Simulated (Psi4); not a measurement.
**C3H6O (oxetane) at wB97X-V/6-31G(d) (spherical functions)**

Aim: the vertical singlet–triplet gap of C3H6O (oxetane) at wB97X-V/6-31G* (spherical functions), from 2 runs. 

The results are computed with Psi4 1.11.

2 further runs of the same task are left out: 2 set aside as unsound or not needed.

**Measured values to compare with.**

NIST CCCBDB quotes, for the gas: dipole moment 1.94 D.

The results are compared with them further down.

**1. The structure to begin with**

C3H6O: 10 atoms, total charge 0, spin state singlet. SMILES: `C1COC1`. Geometry: relaxed at PBE0-D4/def2-TZVP.

Bond lengths: C1–C2 1.532 Å, C2–O3 1.434 Å, C1–C4 1.532 Å, O3–C4 1.434 Å, C1–H5 1.089 Å, C1–H6 1.089 Å, C2–H7 1.095 Å, C2–H8 1.095 Å, C4–H9 1.095 Å, C4–H10 1.095 Å. Some angles: C1–C2–O3 91.9°, C2–C1–C4 84.4°, C2–O3–C4 91.7°, C1–C4–O3 91.9°, C1–C2–H7 115.7°, C1–C2–H8 115.8°, O3–C2–H7 111.7°, O3–C2–H8 111.8°, C2–C1–H5 115.3°, C2–C1–H6 115.5°.

**2. The energy at wB97X-V/6-31G(d) (spherical functions)**

File c3h6o.xyz:

```xyz
10
C3H6O
C     -0.599130     0.517750    -0.075190
C     -0.419380    -0.997090     0.061270
O      1.008280    -0.871970     0.109830
C      0.930030     0.555770     0.001820
H     -1.025190     0.851830    -1.020120
H     -1.121860     1.003500     0.747450
H     -0.819130    -1.441330     0.978800
H     -0.745780    -1.595590    -0.795340
H      1.348230     1.052830     0.883310
H      1.443940     0.924300    -0.891830
```

File calc.py:

```python
import psi4

psi4.set_memory('1600 MB')
psi4.set_num_threads(1)
psi4.core.set_output_file('c3h6o.out', False)

with open('c3h6o.xyz') as f:
    atoms = ''.join(f.readlines()[2:])
m = psi4.geometry('0 1\n' + atoms + 'symmetry c1')

psi4.set_options({
    'basis': '6-31G*',
    'puream': True,
    'e_convergence': 1e-09,
    'd_convergence': 1e-08,
    'scf_type': 'pk',
    'dft_radial_points': 99,
    'dft_spherical_points': 590,
})

energy_value, wavefunction = psi4.energy('wb97x-v', return_wfn=True)
print(f'wb97x-v energy: {energy_value:.10f} Eh')
```

The run is started by

```console
$ python calc.py
```

c3h6o.out:

```text
=> Loading Basis Set <=

    Name: 6-31G*
    Role: ORBITAL
    Keyword: BASIS

         ---------------------------------------------------------
                                   SCF
                              RKS Reference
                        1 Threads,   1525 MiB Core
         ---------------------------------------------------------

  ==> Geometry <==

    Molecular point group: c1
    Full point group: C1

    Geometry (in Angstrom), charge = 0, multiplicity = 1:

       Center              X                  Y                   Z               Mass
    ------------   -----------------  -----------------  -----------------  -----------------
         C           -0.842723226575     0.728428285649    -0.101257851837    12.000000000000
         C           -0.662973226575    -0.786411714351     0.035202148163    12.000000000000
         O            0.764686773425    -0.661291714351     0.083762148163    15.994914619570
         C            0.686436773425     0.766448285649    -0.024247851837    12.000000000000
         H           -1.268783226575     1.062508285649    -1.046187851837     1.007825032230
         H           -1.365453226575     1.214178285649     0.721382148163     1.007825032230
         H           -1.062723226575    -1.230651714351     0.952732148163     1.007825032230
         H           -0.989373226575    -1.384911714351    -0.821407851837     1.007825032230
         H            1.104636773425     1.263508285649     0.857242148163     1.007825032230
         H            1.200346773425     1.134978285649    -0.917897851837     1.007825032230

  Running in c1 symmetry.

  Rotational constants: A =      0.40783  B =      0.39701  C =      0.22716 [cm^-1]
  Rotational constants: A =  12226.29198  B =  11901.93889  C =   6810.07532 [MHz]
  Nuclear repulsion =  128.774432063293631

  Charge       = 0
  Multiplicity = 1
  Electrons    = 32
  Nalpha       = 16
  Nbeta        = 16

  ==> Algorithm <==

  SCF Algorithm Type is PK.
  DIIS enabled.
  MOM disabled.
  Fractional occupation disabled.
  Guess Type is SAD.
  Energy threshold   = 1.00e-09
  Density threshold  = 1.00e-08
  Integral threshold = 1.00e-12

  ==> Primary Basis <==

  Basis Set: 6-31G*
    Blend: 6-31G*
    Number of shells: 36
    Number of basis functions: 68
    Number of Cartesian functions: 72
    Spherical Harmonics?: true
    Max angular momentum: 2

  ==> DFT Potential <==

   => LibXC <=

    Version 7.1.2

   => Composite Functional: WB97X-V <=

    wB97X-V Hyb-GGA Exchange-Correlation Functional

    Deriv               =              1
    GGA                 =           TRUE
    Meta                =          FALSE

    Exchange Hybrid     =           TRUE
    MP2 Hybrid          =          FALSE

   => Exchange-Correlation Functionals <=

    1.0000   wB97X-V range-separated functional

   => Exact (HF) Exchange <=

    0.8330            HF,LR [omega = 0.3000]
    0.1670               HF

   => LibXC Density Thresholds  <==

    XC_HYB_GGA_XC_WB97X_V:  1.00E-14

   => VV10 Non-Local Parameters <=

    VV10 B              =     6.0000E+00
    VV10 C              =     1.0000E-02

   => Molecular Quadrature <=

    Radial Scheme          =       TREUTLER
    Pruning Scheme         =           NONE
    Nuclear Scheme         =       TREUTLER

    Blocking Scheme        =         OCTREE
    BS radius alpha        =              1
    Pruning alpha          =              1
    Radial Points          =             99
    Spherical Points       =            590
    Total Points           =         546010
    Total Blocks           =           3871
    Max Points             =            256
    Max Functions          =             68
    Weights Tolerance      =       1.00E-15

  ==> Integral Setup <==

  Using in-core PK algorithm.
   Calculation information:
      Number of atoms:                  10
      Number of AO shells:              36
      Number of primitives:             84
      Number of atomic orbitals:        72
      Number of basis functions:        68

      Integral cutoff                 1.00e-12
      Number of threads:                 1

  Performing in-core PK
  Using 8259093 doubles for integral storage.
  We computed 220433 shell quartets total.
  Whereas there are 222111 unique shell quartets.

  Computing range-separated integrals for PK
  We computed 220433 wK shell quartets total.
  Whereas there are 222111 wK unique shell quartets.

  ==> DiskJK: Disk-Based J/K Matrices <==

    J tasked:                  Yes
    K tasked:                  Yes
    wK tasked:                 Yes
    Omega:               3.000E-01
    Memory [MiB]:              163
    Schwarz Cutoff:          1E-12

  Cached 50.0% of DFT collocation blocks in 0.490 [GiB].

  Minimum eigenvalue in the overlap matrix is 4.7641820708E-03.
  Reciprocal condition number of the overlap matrix is 8.7731169995E-04.
    Using symmetric orthogonalization.

  ==> Pre-Iterations <==

  SCF Guess: Superposition of Atomic Densities via on-the-fly atomic UHF (no occupation information).

   -------------------------
    Irrep   Nso     Nmo
   -------------------------
     A         68      68
   -------------------------
    Total      68      68
   -------------------------

  ==> Iterations <==

                        Total Energy        Delta E     RMS |[F,P]|

   @RKS iter SAD:  -192.53926052712694   -1.92539e+02   0.00000e+00
   @RKS iter   1:  -192.94976259032003   -4.10502e-01   6.38035e-03 DIIS/ADIIS
   @RKS iter   2:  -192.99546130015273   -4.56987e-02   5.19024e-03 DIIS/ADIIS
   @RKS iter   3:  -193.04355254707082   -4.80912e-02   8.41426e-04 DIIS/ADIIS
   @RKS iter   4:  -193.04473757463612   -1.18503e-03   2.94471e-04 DIIS/ADIIS
   @RKS iter   5:  -193.04492648074569   -1.88906e-04   5.81008e-05 DIIS
   @RKS iter   6:  -193.04493605633746   -9.57559e-06   5.02174e-06 DIIS
   @RKS iter   7:  -193.04493621024986   -1.53912e-07   1.00929e-06 DIIS
   @RKS iter   8:  -193.04493621419203   -3.94218e-09   4.25360e-07 DIIS
   @RKS iter   9:  -193.04493621480734   -6.15302e-10   8.42198e-08 DIIS
   @RKS iter  10:  -193.04493621484420   -3.68630e-11   1.12163e-08 DIIS
   @RKS iter  11:  -193.04493621484511   -9.09495e-13   1.53384e-09 DIIS
  Energy and wave function converged.

  ==> Post-Iterations <==

   Electrons on quadrature grid:
      Ntotal   =   31.9999997420 ; deviation = -2.580e-07

    Orbital Energies [Eh]
    ---------------------

    Doubly Occupied:

       1A    -19.212782     2A    -10.318380     3A    -10.318369
       4A    -10.277439     5A     -1.168835     6A     -0.873379
       7A     -0.816921     8A     -0.678034     9A     -0.615986
      10A     -0.597376    11A     -0.543577    12A     -0.508497
      13A     -0.478925    14A     -0.430718    15A     -0.404852
      16A     -0.342335

    Virtual:

      17A      0.185686    18A      0.197880    19A      0.209397
      20A      0.231274    21A      0.271020    22A      0.278498
      23A      0.286780    24A      0.344079    25A      0.345540
      26A      0.421780    27A      0.616849    28A      0.626800
      29A      0.633400    30A      0.653611    31A      0.714319
      32A      0.771377    33A      0.773737    34A      0.855860
      35A      0.868278    36A      0.924272    37A      0.959761
      38A      0.979753    39A      1.013151    40A      1.027521
      41A      1.046525    42A      1.058716    43A      1.189022
      44A      1.220946    45A      1.331752    46A      1.406838
      47A      1.449137    48A      1.500984    49A      1.517615
      50A      1.875947    51A      1.885408    52A      1.940717
      53A      2.041384    54A      2.047732    55A      2.126617
      56A      2.130120    57A      2.186888    58A      2.253921
      59A      2.275170    60A      2.373227    61A      2.411292
      62A      2.428949    63A      2.537826    64A      2.711089
      65A      2.728492    66A      2.780055    67A      2.877677
      68A      3.101333

    Final Occupation by Irrep:
              A
    DOCC [    16 ]
    NA   [    16 ]
    NB   [    16 ]

  @RKS Final Energy:  -193.04493621484511

   => Energetics <=

    Nuclear Repulsion Energy =            128.7744320632936308
    One-Electron Energy =                -516.0750887708622940
    Two-Electron Energy =                 212.8299999606493884
    DFT Exchange-Correlation Energy =     -18.6995450733817705
    Empirical Dispersion Energy =           0.0000000000000000
    VV10 Nonlocal Energy =                  0.1252656054559804
    Total Energy =                       -193.0449362148451087

Computation Completed

Properties will be evaluated at   0.000000,   0.000000,   0.000000 [a0]

Properties computed using the SCF density matrix

 Multipole Moments:

 ------------------------------------------------------------------------------------
     Multipole            Electronic (a.u.)      Nuclear  (a.u.)        Total (a.u.)
 ------------------------------------------------------------------------------------

 L = 1.  Multiply by 2.5417464519 to convert [e a0] to [Debye]
 Dipole X            :          1.6341043           -2.2287680           -0.5946638
 Dipole Y            :         -1.4133647            1.9276437            0.5142790
 Dipole Z            :          0.1730033           -0.2378433           -0.0648400
 Magnitude           :                                                    0.7888676

 ------------------------------------------------------------------------------------

	total time  =        271 seconds =       4.52 minutes
```

On the terminal:

```text
wb97x-v energy: -193.0449362148 Eh
```

Wall time 4.5 min (1 thread of Intel Xeon Platinum 8259CL at 2.50GHz (Skylake/Cascade Lake), shared host); peak memory 0.83 GiB.

[end of part 1 of 2]
